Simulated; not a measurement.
**BHO (singlet): correlated methods under varied settings at distance B1–O2 = 0.970 Å**

Aim: run BHO (singlet) at one geometry under a spread of methods and options, and see what each costs and gives.

Computed with an electronic-structure code, Gaussian basis. Level: the settings change from run to run.

33 further runs of the same task are left out: 6 for a known fault of the program, 18 that didn't finish, 9 set aside as unsound or not needed.

## 1. The system

The geometry derives from a PBE0/def2-TZVP stationary point (not a proven minimum). One bond is set to the value named and the two fragments are kept rigid.

3 atoms, charge 0, spin multiplicity 1.

Atoms are counted from 1 here; the program's logs count them from 0.

Bond lengths: B1–O2 0.970 Å, B1–H3 1.173 Å. Angles: O2–B1–H3 180.0°.

## 2. NEVPT2(4,3)/cc-pVDZ

in.yaml reads:

```yaml
crystal:
  periodic: [false, false, false]
  atoms:
    - {symbol: B, position_ang: [0.000000, 0.000000, -0.067569]}
    - {symbol: O, position_ang: [0.000000, 0.000000, -1.037569]}
    - {symbol: H, position_ang: [0.000000, 0.000000, 1.105138]}
basis:
  gaussian: {orbitals: cc-pVDZ}
correlation: {method: sc_nevpt2, electrons: all, active_space: {window: {electrons: 4, orbitals: 3}}}
```

Run with:

```sh
> dft run in.yaml --threads 1 --pin off --events-out ev --progress --plain --max-ram 2393MiB
```

Log:

```text
Functional definition: HF
  name "HF"
  cite "Fock, Z. Phys. 61, 126 (1930) doi:10.1007/BF01340294"
  parent pbe
  exchange = exact_x
  correlation = 0
302 factors; integrals over basis functions are off by at most 1.3e-3 eV
mean field evaluation 1: about -2718.6200 eV, gradient 4.2e1 eV
mean field evaluation 2: about -2718.6245 eV, gradient 4.2e1 eV
mean field evaluation 4: about -2721.9804 eV, gradient 1.9e0 eV
mean field evaluation 8: about -2721.9963 eV, gradient 6.1e-2 eV
mean field -2721.99634729 eV, -100.0315207276 hartree, gradient 2.0e-6 eV, S^2 0.000000; 0 other end points of the search recorded, 0 dependent functions left out
reference -2721.99634729 eV, -100.0315207276 hartree; 7, 7 occupied and 26, 26 virtual orbitals, 302 factors
state -2722.49077044 eV, -100.0496904432 hartree
state -2722.49077044 eV, -100.0496904432 hartree; corrected -2728.65390508 eV, -100.2761814636 hartree
Total energy: -2728.65390508 eV, -100.2761814636 hartree
```

Run time: 0.72 s. Hardware: 1 thread of Intel Xeon Platinum 8259CL at 2.50GHz, shared host.

From the report: 5 determinants; active occupations 2.00, 1.98, 0.02.

## 3. CCSDT on RHF/cc-pVDZ

Edit in.yaml of step 2 so:

```diff
@@ -8,2 +8,3 @@
   gaussian: {orbitals: cc-pVDZ}
-correlation: {method: sc_nevpt2, electrons: all, active_space: {window: {electrons: 4, orbitals: 3}}}
+magnetization: {spin_polarized: false}
+correlation: {method: ccsdt, electrons: valence}
```

The command is unchanged.

Log, cut to the lines that bear on the results:

```text
Functional definition: HF
  name "HF"
  cite "Fock, Z. Phys. 61, 126 (1930) doi:10.1007/BF01340294"
  parent pbe
[...]
541 factors; integrals over basis functions are off by at most 1.9e-7 eV
[...]
a density is far from that of the atoms, so the factors are made again for it
571 factors; integrals over basis functions are off by at most 1.6e-7 eV
[...]
mean field -2721.99640022 eV, -100.0315226726 hartree, gradient 2.1e-6 eV, S^2 0.000000; 1 other end points of the search recorded, 0 dependent functions left out
2 core orbitals not correlated: weight in the atoms' cores, before any rotation towards them, 1.000 or more for the frozen orbitals, at most 0.000 for the correlated occupied ones
reference -2721.99640022 eV, -100.0315226726 hartree; 5, 5 occupied and 26, 26 virtual orbitals, 571 factors
second order -6.58681933 eV of doubles, -0.00000000 eV of singles
cycle   1  -6.72069545 eV  change   -1.3e-1 eV  update   6.9e-2
[...]
cycle  12  -7.09606091 eV  change   -5.1e-7 eV  update   3.8e-7
Total energy: -2729.09246113 eV, -100.2922981011 hartree
```

Run time: 1.7 s. Hardware: 1 thread of Intel Xeon Platinum 8259CL at 2.50GHz, shared host.

From the report: correlation -7.0961 eV; T1 0.012; largest double amplitude 0.04.

## 4. NEVPT4(SD)(2,4)/cc-pVDZ

in.yaml reads:

```yaml
crystal:
  periodic: [false, false, false]
  atoms:
    - {symbol: B, position_ang: [0.000000, 0.000000, -0.067569]}
    - {symbol: O, position_ang: [0.000000, 0.000000, -1.037569]}
    - {symbol: H, position_ang: [0.000000, 0.000000, 1.105138]}
basis:
  gaussian: {orbitals: cc-pVDZ, point_charges: [{charge: 0.50, position_ang: [4.171, 0.400, 0.139]}]}
correlation: {method: fic_nevpt4_sd, electrons: outside_noble_gas, active_space: {window: {electrons: 2, orbitals: 4}, states: [{multiplicity: 1, weights: [1, 1, 0.5]}], root: 0}}
accuracy: high
```

Launched as before.

Log, cut to the lines that bear on the results:

```text
Functional definition: HF
  name "HF"
  cite "Fock, Z. Phys. 61, 126 (1930) doi:10.1007/BF01340294"
  parent pbe
[...]
608 factors; integrals over basis functions are off by at most 3.4e-9 eV
[...]
mean field -2721.97373893 eV, -100.0306898855 hartree, gradient 1.1e-8 eV, S^2 0.000000; 0 other end points of the search recorded, 0 dependent functions left out
reference -2721.97373893 eV, -100.0306898855 hartree; 7, 7 occupied and 26, 26 virtual orbitals, 608 factors
state -2722.15302643 eV, -100.0372785799 hartree
state -2710.98139459 eV, -99.6267286819 hartree
state -2709.28386776 eV, -99.5643457218 hartree
state -2722.15302643 eV, -100.0372785799 hartree; corrected -2729.03701106 eV, -100.2902603486 hartree
state -2710.98139459 eV, -99.6267286819 hartree; corrected -2716.99919133 eV, -99.8478786331 hartree
state -2709.28386776 eV, -99.5643457218 hartree; corrected -2715.69301796 eV, -99.7998776470 hartree
state -2722.12498215 eV, -100.0362479714 hartree
state -2708.45846786 eV, -99.5340128349 hartree
state -2708.23156113 eV, -99.5256741661 hartree
state -2722.12498215 eV, -100.0362479714 hartree; corrected -2728.97401367 eV, -100.2879452373 hartree
state -2708.45846786 eV, -99.5340128349 hartree; corrected -2715.44189545 eV, -99.7906490652 hartree
state -2708.23156113 eV, -99.5256741661 hartree; corrected -2715.25957967 eV, -99.7839490839 hartree
state -2722.15302643 eV, -100.0372785799 hartree; corrected -2729.03701106 eV, -100.2902603486 hartree
state -2710.98139459 eV, -99.6267286819 hartree; corrected -2716.99919133 eV, -99.8478786331 hartree
state -2709.28386776 eV, -99.5643457218 hartree; corrected -2715.69301796 eV, -99.7998776470 hartree
Total energy: -2729.03701106 eV, -100.2902603486 hartree
```

It took 2.2 s on 1 thread of Intel Xeon Platinum 8259CL at 2.50GHz, shared host.

From the report: 16 determinants; active occupations (of the averaged states) 1.38, 0.40, 0.20, 0.02.

## 5. BCCD on UHF/cc-pVDZ

in.yaml reads:

```yaml
crystal:
  periodic: [false, false, false]
  atoms:
    - {symbol: B, position_ang: [0.000000, 0.000000, -0.067569]}
    - {symbol: O, position_ang: [0.000000, 0.000000, -1.037569]}
    - {symbol: H, position_ang: [0.000000, 0.000000, 1.105138]}
basis:
  gaussian: {orbitals: cc-pVDZ}
magnetization: {spin_polarized: true, initial_magnetization: 0}
correlation: {method: bccd, electrons: outside_noble_gas}
```

Launched as before.

Log, cut to the lines that bear on the results:

```text
Functional definition: HF
  name "HF"
  cite "Fock, Z. Phys. 61, 126 (1930) doi:10.1007/BF01340294"
  parent pbe
[...]
302 factors; integrals over basis functions are off by at most 1.3e-3 eV
[...]
mean field -2721.99634729 eV, -100.0315207276 hartree, gradient 1.5e-6 eV, S^2 0.000000; 0 other end points of the search recorded, 0 dependent functions left out
2 core orbitals not correlated: weight in the atoms' cores, before any rotation towards them, 1.000 or more for the frozen orbitals, at most 0.000 for the correlated occupied ones
reference -2721.99634729 eV, -100.0315207276 hartree; 5, 5 occupied and 26, 26 virtual orbitals, 302 factors
second order -6.58679526 eV of doubles, -0.00000000 eV of singles
cycle   1  -6.72296085 eV  change   -1.4e-1 eV  update   6.0e-2
[...]
cycle   8  -6.91736494 eV  change   -1.7e-6 eV  update   5.9e-6
Total energy: -2728.91371224 eV, -100.2857292005 hartree
```

It took 0.72 s on 1 thread of Intel Xeon Platinum 8259CL at 2.50GHz, shared host.

From the report: ⟨S²⟩ of the determinant 0.000 (pure singlet: 0.00); correlation -6.9174 eV; largest double amplitude 0.04.

## 6. CISD/6-31G*

in.yaml reads:

```yaml
crystal:
  periodic: [false, false, false]
  atoms:
    - {symbol: B, position_ang: [0.000000, 0.000000, -0.067569]}
    - {symbol: O, position_ang: [0.000000, 0.000000, -1.037569]}
    - {symbol: H, position_ang: [0.000000, 0.000000, 1.105138]}
basis:
  gaussian: {orbitals: "6-31G*"}
correlation: {active_space: {ras: {orbitals: [5, 0, 25], electrons: 10, max_holes: 2, max_particles: 2}, fixed_orbitals: true}}
accuracy: high
```

The command is unchanged.

Log:

```text
Functional definition: HF
  name "HF"
  cite "Fock, Z. Phys. 61, 126 (1930) doi:10.1007/BF01340294"
  parent pbe
  exchange = exact_x
  correlation = 0
571 factors; integrals over basis functions are off by at most 3.0e-9 eV
mean field evaluation 1: about -2718.3605 eV, gradient 4.2e1 eV
mean field evaluation 2: about -2718.3712 eV, gradient 4.2e1 eV
mean field evaluation 4: about -2721.6327 eV, gradient 1.9e0 eV
mean field evaluation 8: about -2721.6485 eV, gradient 3.6e-4 eV
mean field -2721.64852920 eV, -100.0187386485 hartree, gradient 1.4e-8 eV, S^2 0.000000; 0 other end points of the search recorded, 0 dependent functions left out
reference -2721.64852920 eV, -100.0187386485 hartree; 7, 7 occupied and 25, 25 virtual orbitals, 571 factors
state -2727.92159288 eV, -100.2492694865 hartree
Total energy: -2727.92159288 eV, -100.2492694865 hartree
```

It took 0.9 s on 1 thread of Intel Xeon Platinum 8259CL at 2.50GHz, shared host.

From the report: 6,152 determinants.

## 7. CCSD(T) on RHF/def2-mTZVP

in.yaml reads:

```yaml
crystal:
  periodic: [false, false, false]
  atoms:
    - {symbol: B, position_ang: [0.000000, 0.000000, -0.067569]}
    - {symbol: O, position_ang: [0.000000, 0.000000, -1.037569]}
    - {symbol: H, position_ang: [0.000000, 0.000000, 1.105138]}
basis:
  gaussian: {orbitals: def2-mTZVP}
magnetization: {spin_polarized: false}
correlation: {method: ccsd_t, electrons: valence}
```

Same command.

Log, cut to the lines that bear on the results:

```text
Functional definition: HF
  name "HF"
  cite "Fock, Z. Phys. 61, 126 (1930) doi:10.1007/BF01340294"
  parent pbe
[...]
422 factors; integrals over basis functions are off by at most 4.9e-4 eV
[...]
mean field -2722.86298496 eV, -100.0633690745 hartree, gradient 1.4e-6 eV, S^2 0.000000; 0 other end points of the search recorded, 0 dependent functions left out
2 core orbitals not correlated: weight in the atoms' cores, before any rotation towards them, 1.000 or more for the frozen orbitals, at most 0.000 for the correlated occupied ones
reference -2722.86298496 eV, -100.0633690745 hartree; 5, 5 occupied and 39, 39 virtual orbitals, 422 factors
second order -6.88684813 eV of doubles, -0.00000000 eV of singles
cycle   1  -6.92916174 eV  change   -4.2e-2 eV  update   6.1e-2
[...]
cycle   8  -7.15143844 eV  change   -4.8e-6 eV  update   6.6e-6
perturbative correction -0.21499577 eV, -0.0079009490 hartree
Total energy: -2730.22941918 eV, -100.3340805388 hartree
```

Run time: 0.63 s. Hardware: 1 thread of Intel Xeon Platinum 8259CL at 2.50GHz, shared host.

From the report: correlation -7.3664 eV; T1 0.013; largest double amplitude 0.03.

## 8. MP2 on RHF/6-31G*

Edit in.yaml of step 7 so:

```diff
@@ -7,4 +7,5 @@
 basis:
-  gaussian: {orbitals: def2-mTZVP}
+  gaussian: {orbitals: "6-31G*", point_charges: [{charge: 0.50, position_ang: [4.379, -0.443, 0.559]}]}
 magnetization: {spin_polarized: false}
-correlation: {method: ccsd_t, electrons: valence}
+correlation: {method: mp2, electrons: outside_noble_gas}
+accuracy: high
```

Same command.

Log:

```text
Functional definition: HF
  name "HF"
  cite "Fock, Z. Phys. 61, 126 (1930) doi:10.1007/BF01340294"
  parent pbe
  exchange = exact_x
  correlation = 0
571 factors; integrals over basis functions are off by at most 3.0e-9 eV
mean field evaluation 1: about -2718.3392 eV, gradient 4.2e1 eV
mean field evaluation 2: about -2718.3500 eV, gradient 4.2e1 eV
mean field evaluation 4: about -2721.5985 eV, gradient 1.9e0 eV
mean field evaluation 8: about -2721.6145 eV, gradient 5.4e-2 eV
mean field -2721.61447010 eV, -100.0174869996 hartree, gradient 1.2e-8 eV, S^2 0.000000; 0 other end points of the search recorded, 0 dependent functions left out
2 core orbitals not correlated: weight in the atoms' cores, before any rotation towards them, 1.000 or more for the frozen orbitals, at most 0.000 for the correlated occupied ones
reference -2721.61447010 eV, -100.0174869996 hartree; 5, 5 occupied and 25, 25 virtual orbitals, 571 factors
second order -6.31371366 eV of doubles, -0.00000000 eV of singles
Total energy: -2727.92818376 eV, -100.2495116969 hartree
```

It took 0.3 s on 1 thread of Intel Xeon Platinum 8259CL at 2.50GHz, shared host.

## 9. CCSDT on RHF/cc-pVDZ

in.yaml reads:

```yaml
crystal:
  periodic: [false, false, false]
  atoms:
    - {symbol: B, position_ang: [0.000000, 0.000000, -0.067569]}
    - {symbol: O, position_ang: [0.000000, 0.000000, -1.037569]}
    - {symbol: H, position_ang: [0.000000, 0.000000, 1.105138]}
basis:
  gaussian: {orbitals: cc-pVDZ}
magnetization: {spin_polarized: false}
correlation: {method: ccsdt, electrons: outside_noble_gas}
accuracy: high
output: {forces: true}
```

The command is unchanged.

Log, cut to the lines that bear on the results:

```text
Functional definition: HF
  name "HF"
  cite "Fock, Z. Phys. 61, 126 (1930) doi:10.1007/BF01340294"
  parent pbe
[...]
608 factors; integrals over basis functions are off by at most 3.4e-9 eV
[...]
mean field -2721.99640025 eV, -100.0315226738 hartree, gradient 3.0e-8 eV, S^2 0.000000; 0 other end points of the search recorded, 0 dependent functions left out
2 core orbitals not correlated: weight in the atoms' cores, before any rotation towards them, 1.000 or more for the frozen orbitals, at most 0.000 for the correlated occupied ones
reference -2721.99640025 eV, -100.0315226738 hartree; 5, 5 occupied and 26, 26 virtual orbitals, 608 factors
second order -6.58681934 eV of doubles, -0.00000000 eV of singles
cycle   1  -6.72069530 eV  change   -1.3e-1 eV  update   6.9e-2
[...]
cycle  20  -7.09606082 eV  change   3.8e-10 eV  update  2.4e-10
[...]
Total energy: -2729.09246107 eV, -100.2922980992 hartree
Atom 0 at     0.000000     0.000000    -0.067569 Å, force     0.000000     0.000000    48.202723 eV/Å
Atom 1 at     0.000000     0.000000    -1.037569 Å, force    -0.000000    -0.000000   -48.402564 eV/Å
Atom 2 at     0.000000     0.000000     1.105138 Å, force    -0.000000    -0.000000     0.199842 eV/Å
Dipole moment:    -0.000000    -0.000000     0.343384 e Å
```

Run time: 11 s. Hardware: 1 thread of Intel Xeon Platinum 8259CL at 2.50GHz, shared host.

From the report: correlation -7.0961 eV; T1 0.012; largest double amplitude 0.04.

## 10. BCCD/def2-SVP

in.yaml reads:

```yaml
crystal:
  periodic: [false, false, false]
  atoms:
    - {symbol: B, position_ang: [0.000000, 0.000000, -0.067569]}
    - {symbol: O, position_ang: [0.000000, 0.000000, -1.037569]}
    - {symbol: H, position_ang: [0.000000, 0.000000, 1.105138]}
basis:
  gaussian: {orbitals: def2-SVP}
magnetization: {spin_polarized: true, initial_magnetization: 0}
hamiltonian: {xc: {name: PBE0}}
correlation: {method: bccd, electrons: outside_noble_gas}
output: {forces: true}
```

Launched as before.

Log, cut to the lines that bear on the results:

```text
Functional definition: PBE0
  name "PBE0"
  cite "Adamo & Barone, J. Chem. Phys. 110, 6158 (1999) doi:10.1063/1.478522"
  cite "Perdew, Burke & Ernzerhof, Phys. Rev. Lett. 77, 3865 (1996) doi:10.1103/PhysRevLett.77.3865"
  parent pbe
[...]
323 factors; integrals over basis functions are off by at most 1.3e-3 eV
[...]
mean field -2730.80645321 eV, -100.3552861485 hartree, gradient 3.5e-6 eV, S^2 0.000000; 0 other end points of the search recorded, 0 dependent functions left out
2 core orbitals not correlated: weight in the atoms' cores, before any rotation towards them, 1.000 or more for the frozen orbitals, at most 0.000 for the correlated occupied ones
reference -2719.44422855 eV, -99.9377320936 hartree; 5, 5 occupied and 26, 26 virtual orbitals, 323 factors
second order -6.82614163 eV of doubles, -0.12077048 eV of singles
cycle   1  -6.88994853 eV  change    5.3e-2 eV  update   6.3e-2
[...]
cycle   9  -7.09459499 eV  change   -1.2e-7 eV  update   2.6e-6
[...]
Total energy: -2726.53882354 eV, -100.1984536507 hartree
Atom 0 at     0.000000     0.000000    -0.067569 Å, force     0.000000    -0.000000    48.900408 eV/Å
Atom 1 at     0.000000     0.000000    -1.037569 Å, force     0.000000    -0.000000   -48.991208 eV/Å
Atom 2 at     0.000000     0.000000     1.105138 Å, force     0.000000    -0.000000     0.090799 eV/Å
Dipole moment:    -0.000000     0.000000     0.349016 e Å
```

It took 2.5 s on 1 thread of Intel Xeon Platinum 8259CL at 2.50GHz, shared host.

From the report: ⟨S²⟩ of the determinant 0.000 (pure singlet: 0.00); correlation -7.0946 eV; largest double amplitude 0.04.

## 11. The runs in one table

Where basis and cores are those of an earlier RCCSDT(Q)/cc-pVDZ run (-2729.1085 eV), and the state is the same kind, the miss against it is given.

| level | correlated | functions | energy (eV) | from RCCSDT(Q) (meV) | time |
| --- | --- | --- | --- | --- | --- |
| NEVPT2(4,3)/cc-pVDZ | all | 33 | -2728.6539 |  | 0.72 s |
| CCSDT on RHF/cc-pVDZ | valence | 33 | -2729.0925 | 16.0 | 1.7 s |
| NEVPT4(SD)(2,4)/cc-pVDZ (lowest root of an average, beside a point charge) | outside noble gas | 33 | -2729.0370 |  | 2.2 s |
| BCCD on UHF/cc-pVDZ | outside noble gas | 33 | -2728.9137 | 194.7 | 0.72 s |
| CISD/6-31G* | valence | 32 | -2727.9216 |  | 0.9 s |
| CCSD(T) on RHF/def2-mTZVP | valence | 46 | -2730.2294 |  | 0.63 s |
| MP2 on RHF/6-31G* (beside a point charge) | outside noble gas | 32 | -2727.9282 |  | 0.3 s |
| CCSDT on RHF/cc-pVDZ | outside noble gas | 33 | -2729.0925 | 16.0 | 11 s |
| BCCD/def2-SVP (on PBE0 orbitals) | outside noble gas | 33 | -2726.5388 |  | 2.5 s |

## 12. Summary of results

| quantity | value |
| --- | --- |
| runs | 9 |
| quickest | MP2 on RHF/6-31G* (beside a point charge), 0.3 s |
| slowest | CCSDT on RHF/cc-pVDZ, 11 s |

In words: Total energies in different bases, with other cores or another treatment of relativity can't be set against each other. CCSDT on RHF/cc-pVDZ took 37 times as long as MP2 on RHF/6-31G* (beside a point charge); the jobs differ in more than the method. Among the correlated runs with a miss given, it spans +16 to +195 meV.
